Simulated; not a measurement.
RbBr (rock salt, Fm-3m), r²SCAN (plane waves, PAW), all energies at zero smearing, with the estimated change up to a 700 eV cutoff added, with one set of potentials and settings (totals compare only within such a set). Cell of 2 atoms (1 Rb, 1 Br): -6074.836 eV.

```tsv
element	reference phase	E (eV/atom)
Rb	Cmcm, 2 atoms in the cell	-3278.0015
Br	Cmce, 4 atoms in the cell	-2792.8603
```

Formation energy per atom, worked out: (-6074.836 − 1×(-3278.0015) − 1×(-2792.8603))/2 = -1.987 eV/atom (-192 kJ per mol of atoms), at 0 K, without zero-point energy or fitted corrections.

Measured, for comparison: ΔH_f (eV/atom) -2.04 [room temperature; 298 K; as given in Amanda Wang, Ryan Kingsbury, Matthew McDermott et al., Scientific Reports (2021), doi:10.1038/s41598-021-94550-5] against -1.99. The calculation is for a static lattice.

The cell was relaxed with r²SCAN under the symmetry of its start. The references are the lowest solids computed at this level, not always the standard phases.

Potentials: the later of the program's two PAW sets.
